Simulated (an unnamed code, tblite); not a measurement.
## Ladder of methods for the band gap of rutile MgF₂

Reference value: 12.4 eV (measured, temperature not stated, no zero-point or thermal correction; as tabulated in Aguado et al. (1999), arXiv:cond-mat/9901145).

### Question
What do GFN1-xTB, LDA, PBE, PBE-D3(BJ), PBEsol-D3(BJ), r²SCAN-D4, HSE06, PBE0, r²SCAN0, Hartree–Fock, G0W0@HSE06, G0W0@PBE give, and how far is each from the reference?

### Answer

```json
[
 {"level (code)": "GFN1-xTB (tblite)", "value (eV)": "1.13", "cell (Å³/atom)": "10.62", "difference (eV)": "-11.27"},
 {"level (code)": "LDA (unnamed code)", "value (eV)": "6.80 (direct)", "cell (Å³/atom)": "10.86", "difference (eV)": "-5.60"},
 {"level (code)": "PBE (unnamed code)", "value (eV)": "7.15 (direct)", "cell (Å³/atom)": "10.86", "difference (eV)": "-5.25"},
 {"level (code)": "PBE-D3(BJ) (unnamed code)", "value (eV)": "6.98 (direct)", "cell (Å³/atom)": "11.13", "difference (eV)": "-5.42"},
 {"level (code)": "PBEsol-D3(BJ) (unnamed code)", "value (eV)": "7.01 (direct)", "cell (Å³/atom)": "10.79", "difference (eV)": "-5.39"},
 {"level (code)": "r²SCAN-D4 (unnamed code)", "value (eV)": "8.12 (direct)", "cell (Å³/atom)": "10.77", "difference (eV)": "-4.28"},
 {"level (code)": "HSE06 (unnamed code)", "value (eV)": "9.46 (direct)", "cell (Å³/atom)": "10.86", "difference (eV)": "-2.94"},
 {"level (code)": "PBE0 (unnamed code)", "value (eV)": "10.22 (direct)", "cell (Å³/atom)": "10.86", "difference (eV)": "-2.18"},
 {"level (code)": "r²SCAN0 (unnamed code)", "value (eV)": "10.80 (direct)", "cell (Å³/atom)": "10.86", "difference (eV)": "-1.60"},
 {"level (code)": "Hartree–Fock (unnamed code)", "value (eV)": "19.84 (direct)", "cell (Å³/atom)": "10.86", "difference (eV)": "+7.44"},
 {"level (code)": "G0W0@HSE06 (unnamed code)", "value (eV)": "12.99 (direct)", "cell (Å³/atom)": "10.86", "difference (eV)": "+0.59"},
 {"level (code)": "G0W0@PBE (unnamed code)", "value (eV)": "11.99 (direct)", "cell (Å³/atom)": "10.86", "difference (eV)": "-0.41"}
]
```

Leaving aside GFN1-xTB (doubt noted below): Once the reference is moved by up to 0.87 eV (a margin picked here for doubts on the reference and the settings, and for temperature and zero-point motion) and values within 0.03 eV count as equal, the nearest can be G0W0@PBE (-0.41 eV) or G0W0@HSE06 (+0.59 eV). Among them Hartree–Fock (+7.44 eV) misses by most.

Semilocal Kohn–Sham gaps run low as a rule, and all computed gaps are for a static lattice, while measured ones hold electron–phonon shifts unless said otherwise.  GFN1-xTB: the gap is read on the k mesh or supercell of the run alone and can be too large. GFN1-xTB: the method was fitted mainly to molecules. G0W0@HSE06: GW on a hybrid start was not checked against another program. Values are at the measured cell (atoms relaxed with PBEsol); GFN1-xTB at the level's own relaxed cell; PBE-D3(BJ) at the level's own relaxed cell; PBEsol-D3(BJ) at the level's own relaxed cell; r²SCAN-D4 at the level's own relaxed cell. Cutoffs and k meshes differ between the levels. The unnamed code's density-functional and Hartree–Fock values are scalar-relativistic unless marked +SOC, with PAW data made under PBE.

Differences are worked out from the printed values.

The unnamed code is a program for electronic structure.
